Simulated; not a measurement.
**SiH3 (quartet): correlated methods under varied settings**

What do other methods and options give for SiH3 (quartet) at this geometry, and how long do they take?

The runs use an electronic-structure code, Gaussian basis; the settings change from run to run.

20 further runs of the same task are left out: 2 for a known fault of the program, 10 that didn't finish, 8 set aside as unsound or not needed.

**1. The system**

The geometry is a PBE0/def2-TZVP stationary point (not a proven minimum) of the parent state, kept for this charge and spin.

4 atoms, charge 0, spin multiplicity 4.

Atoms are counted from 1 here; the program's logs count them from 0.

Bond lengths: Si1–H2 1.486 Å, Si1–H3 1.486 Å, Si1–H4 1.486 Å. Angles: H2–Si1–H3 111.3°, H2–Si1–H4 111.3°, H3–Si1–H4 111.3°.

**2. NEVPT2(7,5)/STO-3G**

Input file in.yaml:

```yaml
crystal:
  periodic: [false, false, false]
  atoms:
    - {symbol: Si, position_ang: [0.000090, -0.000062, -0.043737]}
    - {symbol: H, position_ang: [1.415348, 0.014593, 0.409118]}
    - {symbol: H, position_ang: [-0.721058, 1.220018, 0.403029]}
    - {symbol: H, position_ang: [-0.696788, -1.232882, 0.406559]}
basis:
  gaussian: {orbitals: STO-3G}
magnetization: {spin_polarized: false, initial_magnetization: 3}
correlation: {method: sc_nevpt2, electrons: valence, active_space: {window: {electrons: 7, orbitals: 5}}}
```

Command:

```console
$ dft run in.yaml --threads 1 --pin off --events-out ev --progress --plain --max-ram 2393MiB
```

Standard output:

```text
Functional definition: HF
  name "HF"
  cite "Fock, Z. Phys. 61, 126 (1930) doi:10.1007/BF01340294"
  parent pbe
  exchange = exact_x
  correlation = 0
128 factors; integrals over basis functions are off by at most 2.7e-5 eV
mean field evaluation 1: about -7803.0294 eV, gradient 6.5e0 eV
mean field evaluation 2: about -7803.0668 eV, gradient 6.5e0 eV
mean field evaluation 4: about -7804.4390 eV, gradient 2.6e0 eV
mean field evaluation 8: about -7805.0435 eV, gradient 2.6e-1 eV
mean field evaluation 16: about -7804.0835 eV, gradient 2.7e0 eV
mean field evaluation 32: about -7805.0365 eV, gradient 5.0e-5 eV
mean field -7805.03650423 eV, -286.8298010865 hartree, gradient 8.8e-7 eV, S^2 3.750000; 3 other end points of the search recorded, 0 dependent functions left out
reference -7805.03648925 eV, -286.8298005361 hartree; 10, 7 occupied and 2, 5 virtual orbitals, 128 factors
state -7805.03650423 eV, -286.8298010865 hartree
state -7805.03650423 eV, -286.8298010865 hartree; corrected -7805.61417609 eV, -286.8510301362 hartree
the orbitals are reached from a further start. From the first start the search ends at -7805.03648925 eV, -286.8298005361 hartree
Total energy: -7805.61417609 eV, -286.8510301362 hartree
```

Wall time 0.15 s (1 thread of Arm Neoverse V1, shared host).

From the report: 10 determinants; active occupations 2.00, 2.00, 1.00, 1.00, 1.00.

**3. MP2 on UHF/6-31G***

Input file in.yaml:

```yaml
crystal:
  periodic: [false, false, false]
  atoms:
    - {symbol: Si, position_ang: [0.000090, -0.000062, -0.043737]}
    - {symbol: H, position_ang: [1.415348, 0.014593, 0.409118]}
    - {symbol: H, position_ang: [-0.721058, 1.220018, 0.403029]}
    - {symbol: H, position_ang: [-0.696788, -1.232882, 0.406559]}
basis:
  gaussian: {orbitals: "6-31G*"}
magnetization: {spin_polarized: true, initial_magnetization: 3}
correlation: {method: mp2, electrons: outside_noble_gas}
output: {forces: true}
```

The command is unchanged.

Standard output:

```text
Functional definition: HF
  name "HF"
  cite "Fock, Z. Phys. 61, 126 (1930) doi:10.1007/BF01340294"
  parent pbe
  exchange = exact_x
  correlation = 0
261 factors; integrals over basis functions are off by at most 7.8e-4 eV
mean field evaluation 1: about -7897.3799 eV, gradient 8.0e0 eV
mean field evaluation 2: about -7897.4383 eV, gradient 8.0e0 eV
mean field evaluation 4: about -7898.3432 eV, gradient 1.4e0 eV
mean field evaluation 8: about -7898.4220 eV, gradient 8.9e-3 eV
mean field evaluation 16: about -7898.4220 eV, gradient 7.3e-4 eV
mean field evaluation 32: about -7898.4436 eV, gradient 6.4e-1 eV
mean field evaluation 64: about -7898.4220 eV, gradient 2.2e-5 eV
mean field evaluation 96: about -7898.5705 eV, gradient 1.4e-4 eV
mean field evaluation 128: about -7898.4220 eV, gradient 1.9e-6 eV
mean field evaluation 160: about -7898.8473 eV, gradient 1.1e0 eV
mean field evaluation 192: about -7898.5180 eV, gradient 9.9e-1 eV
mean field evaluation 224: about -7898.4341 eV, gradient 3.3e0 eV
a density is far from that of the atoms, so the factors are made again for it
290 factors; integrals over basis functions are off by at most 7.3e-5 eV
mean field evaluation 256: about -7898.4220 eV, gradient 2.7e-2 eV
mean field evaluation 288: about -7898.9085 eV, gradient 7.5e-5 eV
mean field evaluation 320: about -7898.9084 eV, gradient 2.2e-2 eV
mean field evaluation 352: about -7898.5705 eV, gradient 2.8e-5 eV
mean field evaluation 384: about -7898.5705 eV, gradient 2.3e-6 eV
mean field evaluation 416: about -7898.9018 eV, gradient 5.1e-1 eV
mean field evaluation 448: about -7898.9030 eV, gradient 3.0e-1 eV
mean field evaluation 480: about -7898.6995 eV, gradient 3.4e-5 eV
mean field -7898.90850098 eV, -290.2795333386 hartree, gradient 2.2e-6 eV, S^2 3.754233; 21 other end points of the search recorded, 0 dependent functions left out
5 core orbitals not correlated: weight in the atoms' cores, before any rotation towards them, 1.000 or more for the frozen orbitals, at most 0.000 for the correlated occupied ones
reference -7898.90850098 eV, -290.2795333386 hartree; 5, 2 occupied and 15, 18 virtual orbitals, 290 factors
second order -1.71074514 eV of doubles, -0.00000000 eV of singles
the calculation of the forces begins
WARN: the results are in doubt because the forces break the atoms' symmetry
Total energy: -7900.61924612 eV, -290.3424020628 hartree
Atom 0 at     0.000090    -0.000062    -0.043737 Å, force     4.820733    -8.154205    -3.862347 eV/Å
Atom 1 at     1.415348     0.014593     0.409118 Å, force    -0.033273     0.865615     0.291012 eV/Å
Atom 2 at    -0.721058     1.220018     0.403029 Å, force    -4.044939     6.841858     3.281185 eV/Å
Atom 3 at    -0.696788    -1.232882     0.406559 Å, force    -0.742522     0.446731     0.290151 eV/Å
Dipole moment:    -0.211855     0.358214     0.235087 e Å
In doubt: the forces break the atoms' symmetry
```

Run time: 1.3 s. Hardware: 1 thread of Arm Neoverse V1, shared host.

From the report: ⟨S²⟩ of the determinant 3.754 (pure quartet: 3.75). The program marks this result as in doubt; its last lines say why.

**4. BCCD on ROHF/def2-mTZVP**

Changes to in.yaml since step 3:

```diff
@@ -8,5 +8,6 @@
 basis:
-  gaussian: {orbitals: "6-31G*"}
-magnetization: {spin_polarized: true, initial_magnetization: 3}
-correlation: {method: mp2, electrons: outside_noble_gas}
+  gaussian: {orbitals: def2-mTZVP}
+magnetization: {spin_polarized: false, initial_magnetization: 3}
+correlation: {method: bccd, electrons: outside_noble_gas, diis_vectors: 4}
+scf: {omitted_lower_state_checks: [cluster_reference]}
 output: {forces: true}
```

Launched as before.

Standard output:

```text
Functional definition: HF
  name "HF"
  cite "Fock, Z. Phys. 61, 126 (1930) doi:10.1007/BF01340294"
  parent pbe
  exchange = exact_x
  correlation = 0
these checks for a lower state are left out or cut short: cluster_reference
292 factors; integrals over basis functions are off by at most 7.1e-4 eV
mean field evaluation 1: about -7897.7853 eV, gradient 9.7e0 eV
mean field evaluation 2: about -7897.7868 eV, gradient 9.7e0 eV
mean field evaluation 4: about -7899.1882 eV, gradient 2.4e0 eV
mean field evaluation 8: about -7899.6871 eV, gradient 3.6e-1 eV
mean field evaluation 16: about -7899.6955 eV, gradient 2.5e-6 eV
mean field evaluation 32: about -7899.0155 eV, gradient 8.8e-7 eV
mean field evaluation 64: about -7899.1745 eV, gradient 4.8e-1 eV
mean field evaluation 96: about -7899.6954 eV, gradient 6.9e-2 eV
mean field evaluation 128: about -7899.5895 eV, gradient 4.0e0 eV
mean field evaluation 160: about -7899.2841 eV, gradient 2.9e-5 eV
mean field -7899.69554031 eV, -290.3084565005 hartree, gradient 2.7e-6 eV, S^2 3.750000; 18 other end points of the search recorded, 0 dependent functions left out
5 core orbitals not correlated: weight in the atoms' cores, before any rotation towards them, 1.000 or more for the frozen orbitals, at most 0.000 for the correlated occupied ones
reference -7899.69554031 eV, -290.3084565005 hartree; 5, 2 occupied and 21, 24 virtual orbitals, 292 factors
second order -1.75659888 eV of doubles, -0.03561348 eV of singles
cycle   1  -2.19148742 eV  change   -4.0e-1 eV  update   6.2e-2
cycle   2  -2.39154283 eV  change   -2.0e-1 eV  update   3.1e-2
cycle   3  -2.41699349 eV  change   -2.5e-2 eV  update   1.4e-2
cycle   4  -2.41507543 eV  change    1.9e-3 eV  update   6.9e-3
cycle   5  -2.41638811 eV  change   -1.3e-3 eV  update   3.6e-3
cycle   6  -2.41629630 eV  change    9.2e-5 eV  update   2.2e-3
cycle   7  -2.41755676 eV  change   -1.3e-3 eV  update   1.8e-3
cycle   8  -2.41795229 eV  change   -4.0e-4 eV  update   1.4e-3
cycle   9  -2.41717029 eV  change    7.8e-4 eV  update   1.1e-3
cycle  10  -2.41672809 eV  change    4.4e-4 eV  update   6.4e-4
cycle  11  -2.41671978 eV  change    8.3e-6 eV  update   3.8e-4
cycle  12  -2.41693371 eV  change   -2.1e-4 eV  update   2.3e-4
cycle  13  -2.41699078 eV  change   -5.7e-5 eV  update   1.3e-4
cycle  14  -2.41694126 eV  change    5.0e-5 eV  update   7.7e-5
cycle  15  -2.41689734 eV  change    4.4e-5 eV  update   5.0e-5
cycle  16  -2.41688681 eV  change    1.1e-5 eV  update   3.7e-5
cycle  17  -2.41688870 eV  change   -1.9e-6 eV  update   3.0e-5
cycle  18  -2.41689247 eV  change   -3.8e-6 eV  update   2.5e-5
cycle  19  -2.41688834 eV  change    4.1e-6 eV  update   2.0e-5
cycle  20  -2.41688206 eV  change    6.3e-6 eV  update   1.3e-5
cycle  21  -2.41688133 eV  change    7.3e-7 eV  update   8.2e-6
cycle  22  -2.41688288 eV  change   -1.5e-6 eV  update   5.5e-6
cycle  23  -2.41688358 eV  change   -7.0e-7 eV  update   3.3e-6
cycle  24  -2.41688375 eV  change   -1.7e-7 eV  update   2.1e-6
cycle  25  -2.41688367 eV  change    8.5e-8 eV  update   1.4e-6
cycle  26  -2.41688383 eV  change   -1.6e-7 eV  update   9.3e-7
cycle  27  -2.41688414 eV  change   -3.1e-7 eV  update   7.3e-7
cycle  28  -2.41688429 eV  change   -1.5e-7 eV  update   5.3e-7
cycle  29  -2.41688431 eV  change   -2.0e-8 eV  update   4.3e-7
cycle  30  -2.41688425 eV  change    6.5e-8 eV  update   2.7e-7
the calculation of the forces begins
WARN: the results are in doubt because the forces break the atoms' symmetry
Total energy: -7902.11242456 eV, -290.3972753583 hartree
Atom 0 at     0.000090    -0.000062    -0.043737 Å, force     4.078756     7.214081    -2.933737 eV/Å
Atom 1 at     1.415348     0.014593     0.409118 Å, force     0.437856    -0.445769     0.101062 eV/Å
Atom 2 at    -0.721058     1.220018     0.403029 Å, force    -0.608376     0.144542     0.098077 eV/Å
Atom 3 at    -0.696788    -1.232882     0.406559 Å, force    -3.908235    -6.912853     2.734597 eV/Å
Dipole moment:    -0.152975    -0.270450     0.133101 e Å
In doubt: the forces break the atoms' symmetry
Checks for a lower state left out: cluster_reference
```

Run time: 1.7 s. Hardware: 1 thread of Arm Neoverse V1, shared host.

From the report: correlation -2.4169 eV; largest double amplitude 0.05. Mind the lines of doubt at the end of the log.

**5. The runs in one table**

 † marks a result that the program doubts.

| level | correlated | functions | energy (eV) | time |
| --- | --- | --- | --- | --- |
| NEVPT2(7,5)/STO-3G | valence | 12 | -7805.6142 | 0.15 s |
| MP2 on UHF/6-31G* † | outside noble gas | 25 | -7900.6192 | 1.3 s |
| BCCD on ROHF/def2-mTZVP † | outside noble gas | 31 | -7902.1124 | 1.7 s |

**6. Outcome**

| quantity | value |
| --- | --- |
| runs | 3 |
| quickest | NEVPT2(7,5)/STO-3G, 0.15 s |
| slowest | BCCD on ROHF/def2-mTZVP †, 1.7 s |

**Reading.** Total energies in different bases, with other cores or another treatment of relativity can't be set against each other. BCCD on ROHF/def2-mTZVP † took 11 times as long as NEVPT2(7,5)/STO-3G; the jobs differ in more than the method.
